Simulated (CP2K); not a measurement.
**C3H6 (SMILES C=CC): PBE/cc-pVDZ**

What is the vertical ionisation energy of C3H6 at PBE/cc-pVDZ? 

The results are computed with CP2K 2026.2.

1 further run of the same task is left out (set aside as unsound or not needed).

**Measured values to compare with.**

From NIST CCCBDB, for the gas: dipole moment 0.36 D.

The runs below are set against these values where they give the same quantity.

## (1) Starting point

C3H6: 9 atoms, total charge 0, spin state singlet. As SMILES, `C=CC`. The shape is that of a PBE0-D4/def2-TZVP optimisation.

Bond lengths: C1–C2 1.325 Å, C2–C3 1.490 Å, C1–H4 1.086 Å, C1–H5 1.084 Å, C2–H6 1.088 Å, C3–H7 1.095 Å, C3–H8 1.095 Å, C3–H9 1.092 Å. Some angles: C1–C2–C3 125.1°, C1–C2–H6 118.7°, C3–C2–H6 116.2°, C2–C1–H4 121.4°, C2–C1–H5 121.6°, C2–C3–H7 111.0°, C2–C3–H8 111.0°, C2–C3–H9 111.5°, H4–C1–H5 117.0°, H7–C3–H8 106.6°.

## (2) A single-point energy at PBE/cc-pVDZ

The input, gas.inp:

```
&GLOBAL
  PROJECT gas
  RUN_TYPE ENERGY
  PRINT_LEVEL MEDIUM
&END GLOBAL
&FORCE_EVAL
  METHOD QUICKSTEP
  &DFT
    BASIS_SET_FILE_NAME ./cc_pvdz.basis
    POTENTIAL_FILE_NAME POTENTIAL
    CHARGE 0
    MULTIPLICITY 1
    # Quickstep
    &QS
      METHOD GAPW
      EPS_DEFAULT 1.0E-10
    &END QS
    # plane-wave cutoff in Ry
    &MGRID
      CUTOFF 280
      REL_CUTOFF 50
      NGRIDS 4
    &END MGRID
    &POISSON
      PERIODIC NONE
      POISSON_SOLVER MULTIPOLE
    &END POISSON
    &SCF
      SCF_GUESS ATOMIC
      EPS_SCF 1.0E-07
      MAX_SCF 80
      ADDED_MOS 3
      &DIAGONALIZATION
        ALGORITHM STANDARD
      &END DIAGONALIZATION
      &MIXING
        METHOD DIRECT_P_MIXING
        ALPHA 0.4
      &END MIXING
    &END SCF
    # exchange and correlation
    &XC
      &XC_FUNCTIONAL
        &GGA_X_PBE
        &END GGA_X_PBE
        &GGA_C_PBE
        &END GGA_C_PBE
      &END XC_FUNCTIONAL
    &END XC
    &PRINT
      &MOMENTS
        PERIODIC F
        REFERENCE COM
        MAX_MOMENT 1
      &END MOMENTS
      &MO ON
        ENERGIES T
        OCCUPATION_NUMBERS T
        NDIGITS 6
        &EACH
          QS_SCF 0
        &END EACH
        ADD_LAST NUMERIC
      &END MO
      &LOWDIN ON
      &END LOWDIN
      &HIRSHFELD OFF
      &END HIRSHFELD
    &END PRINT
  &END DFT
  &SUBSYS
    # box in angstrom
    &CELL
      ABC [angstrom] 10.4 9.6 9.8
      PERIODIC NONE
    &END CELL
    &COORD
      C     -1.129400     0.554100    -0.580200
      C      0.157600     0.266300    -0.447400
      C      0.744900    -0.543600     0.656400
      H     -1.864800     0.202700     0.137400
      H     -1.495500     1.149800    -1.408200
      H      0.857000     0.641500    -1.192300
      H      1.261600    -1.425300     0.264300
      H      1.490400     0.033400     1.212800
      H     -0.021900    -0.879100     1.357300
    &END COORD
    &TOPOLOGY
      &CENTER_COORDINATES
      &END CENTER_COORDINATES
    &END TOPOLOGY
    &KIND C
      BASIS_SET cc-pVDZ
      POTENTIAL ALL
      LEBEDEV_GRID 194
      RADIAL_GRID 100
    &END KIND
    &KIND H
      BASIS_SET cc-pVDZ
      POTENTIAL ALL
      LEBEDEV_GRID 194
      RADIAL_GRID 100
    &END KIND
  &END SUBSYS
&END FORCE_EVAL
```

Started as:

```sh
$ OMP_NUM_THREADS=1 cp2k.psmp gas.inp > gas.out
```

Standard output:

```text
CP2K| version string:                                       CP2K version 2026.2
[...]
 GLOBAL| Method name                                                        CP2K
[...]
 GLOBAL| Run type                                                         ENERGY
[...]
 DFT| Spin restricted Kohn-Sham (RKS) calculation                            RKS
 DFT| Multiplicity                                                             1
[...]
 DFT| Charge                                                                   0
[...]
 FUNCTIONAL| GGA_X_PBE:
[...]
 FUNCTIONAL| GGA_C_PBE:
[...]
 QS| Method:                                                                GAPW
[...]
 QS| Density cutoff [a.u.]:                                                140.0
[...]
 QS| Relative density cutoff [a.u.]:                                        25.0
[...]
                             - Atoms:                                          9
[...]
                             - Spherical basis functions:                     72
[...]
 Number of electrons:                                                         24
[...]
     1 P_Mix/Diag. 0.40E+00    0.5     0.80337888      -118.0689100982 -1.18E+02
[...]
    15 DIIS/Diag.  0.61E-07    0.5     0.00000006      -117.7333783420  6.54E-13
  *** SCF run converged in    15 steps ***
[...]
  Overlap energy of the core charge distribution:               0.00001096533014
  Self energy of the core charge distribution:                -95.80108361036999
  Core Hamiltonian energy:                                    -18.97251663004482
  Hartree energy:                                              38.96835544574865
  Exchange-correlation energy:                                 -7.62335281814572
[...]
                     Mulliken Population Analysis
 #  Atom  Element  Kind  Atomic population                           Net charge
       1     C        1          5.986220                              0.013780
       2     C        1          6.136092                             -0.136092
       3     C        1          5.999925                              0.000075
       4     H        2          0.992829                              0.007171
       5     H        2          0.983593                              0.016407
       6     H        2          1.012716                             -0.012716
       7     H        2          0.956420                              0.043580
       8     H        2          0.956810                              0.043190
       9     H        2          0.975395                              0.024605
 # Total charge                             24.000000                 -0.000000
[...]
  Dipole moment [Debye]
    X=  0.3769297E+00 Y= -0.1656542E+00 Z=  0.1616828E+00  Total=      0.4423332
 ENERGY| Total FORCE_EVAL ( QS ) energy [hartree]           -117.733378341979531
[...]
```

Wall time 8.4 s (1 thread of AMD EPYC 9R45 (Zen 5), shared host); peak memory 0.59 GiB.

## (3) The doublet cation, same level

The input, molecule.xyz:

```xyz
9

C     -1.129400     0.554100    -0.580200
C      0.157600     0.266300    -0.447400
C      0.744900    -0.543600     0.656400
H     -1.864800     0.202700     0.137400
H     -1.495500     1.149800    -1.408200
H      0.857000     0.641500    -1.192300
H      1.261600    -1.425300     0.264300
H      1.490400     0.033400     1.212800
H     -0.021900    -0.879100     1.357300
```

The input, molecule.inp:

```
&GLOBAL
  PROJECT_NAME molecule
  RUN_TYPE ENERGY
  PRINT_LEVEL MEDIUM
&END GLOBAL

&FORCE_EVAL
  METHOD QS
  &DFT
    BASIS_SET_FILE_NAME ./cc_pvdz.basis
    POTENTIAL_FILE_NAME POTENTIAL
    CHARGE 1
    MULTIPLICITY 2
    SPIN_POLARIZED T
    &QS
      METHOD GAPW
      EPS_DEFAULT 1.0E-10
    &END QS
    &MGRID
      CUTOFF 280
      REL_CUTOFF 50
      NGRIDS 4
    &END MGRID
    &POISSON
      PERIODIC NONE
      POISSON_SOLVER MULTIPOLE
    &END POISSON
    &SCF
      SCF_GUESS ATOMIC
      EPS_SCF 1.0E-06
      MAX_SCF 50
      &OT
        MINIMIZER DIIS
        PRECONDITIONER FULL_SINGLE_INVERSE
      &END OT
      &OUTER_SCF
        EPS_SCF 1.0E-06
        MAX_SCF 10
      &END OUTER_SCF
    &END SCF
    &XC
      &XC_FUNCTIONAL
        &GGA_X_PBE
        &END GGA_X_PBE
        &GGA_C_PBE
        &END GGA_C_PBE
      &END XC_FUNCTIONAL
    &END XC
    &PRINT
      &MOMENTS
        PERIODIC F
        REFERENCE COM
        MAX_MOMENT 1
      &END MOMENTS
      &MO_CUBES
        NLUMO 5
        NHOMO -1
        WRITE_CUBE F
      &END MO_CUBES
      &LOWDIN ON
      &END LOWDIN
      &HIRSHFELD OFF
      &END HIRSHFELD
      &MO_MOLDEN ON
        NDIGITS 8
        NLUMO 5
      &END MO_MOLDEN
    &END PRINT
  &END DFT
  &SUBSYS
    &CELL
      ABC 10.4 9.6 9.8
      PERIODIC NONE
    &END CELL
    &TOPOLOGY
      COORD_FILE_NAME molecule.xyz
      COORD_FILE_FORMAT XYZ
      &CENTER_COORDINATES
      &END CENTER_COORDINATES
    &END TOPOLOGY
    &KIND C
      BASIS_SET cc-pVDZ
      POTENTIAL ALL
      LEBEDEV_GRID 194
      RADIAL_GRID 100
    &END KIND
    &KIND H
      BASIS_SET cc-pVDZ
      POTENTIAL ALL
      LEBEDEV_GRID 194
      RADIAL_GRID 100
    &END KIND
  &END SUBSYS
&END FORCE_EVAL
```

Started as:

```sh
$ OMP_NUM_THREADS=1 cp2k.psmp -i molecule.inp > molecule.out 2>&1
```

Standard output (excerpt; [...] marks lines left out):

```text
CP2K| version string:                                       CP2K version 2026.2
[...]
 GLOBAL| Method name                                                        CP2K
[...]
 GLOBAL| Run type                                                         ENERGY
[...]
 DFT| Spin unrestricted (spin-polarized) Kohn-Sham calculation               UKS
 DFT| Multiplicity                                                             2
[...]
 DFT| Charge                                                                   1
[...]
 FUNCTIONAL| GGA_X_PBE:
[...]
 FUNCTIONAL| GGA_C_PBE:
[...]
 QS| Method:                                                                GAPW
[...]
 QS| Density cutoff [a.u.]:                                                140.0
[...]
 QS| Relative density cutoff [a.u.]:                                        25.0
[...]
                             - Atoms:                                          9
[...]
                             - Spherical basis functions:                     72
[...]
 Number of electrons:                                                         12
[...]
     1 OT DIIS     0.80E-01    0.9     0.29783320      -101.9395624206 -1.02E+02
[...]
    30 OT DIIS     0.80E-01    0.9     0.00000100      -117.3779477729 -3.52E-11
  *** SCF run converged in    30 steps ***
[...]
  Overlap energy of the core charge distribution:               0.00001096533014
  Self energy of the core charge distribution:                -95.80108361036999
  Core Hamiltonian energy:                                    -19.23976710728747
  Hartree energy:                                              39.28883550108999
  Exchange-correlation energy:                                 -7.32179719605395
[...]
                     Mulliken Population Analysis
 #  Atom  Element  Kind  Atomic population (alpha,beta) Net charge  Spin moment
       1     C        1         3.170965     2.604114     0.224921     0.566852
       2     C        1         3.180870     2.842475    -0.023345     0.338395
       3     C        1         3.021154     2.986175    -0.007329     0.034979
       4     H        2         0.424982     0.445450     0.129568    -0.020469
       5     H        2         0.419142     0.440149     0.140708    -0.021007
[...]
  Dipole moment [Debye]
    X= -0.3200990E+00 Y=  0.3251790E+00 Z= -0.4265857E+00  Total=      0.6246440
[...]
 HOMO - LUMO gap [eV] :    1.898601
 ENERGY| Total FORCE_EVAL ( QS ) energy [hartree]           -117.377947772914766
[...]
```

Wall time 2 min (1 thread of AMD EPYC 9R45 (Zen 5), shared host); peak memory 0.71 GiB.

## (4) Summary of results

At PBE/cc-pVDZ:

| quantity | value |
| --- | --- |
| singlet C3H6: total energy | -117.73338 Eh |
| singlet C3H6: dipole moment | 0.44 D |
| singlet C3H6: HOMO energy | -6.06 eV |
| singlet C3H6: LUMO energy | -0.30 eV |
| singlet C3H6: HOMO–LUMO gap | 5.76 eV |
| doublet cation: total energy | -117.37795 Eh |
| doublet cation: HOMO energy (highest over α and β) | -14.59 eV |
| doublet cation: LUMO energy (lowest over α and β) | -13.21 eV |
| doublet cation: ⟨S²⟩ | 0.752 |
| vertical ionisation energy (to the doublet cation) | 9.672 eV |

**Reading.** Removing an electron at fixed nuclei costs 9.67 eV (223 kcal/mol). −ε(HOMO) before ionisation, 6.06 eV, is 3.61 eV below this ionisation energy. At PBE/cc-pVDZ: Experiment gives 0.36 D for the dipole moment (NIST CCCBDB), so the computed value is 0.08 D (23 %) too high.
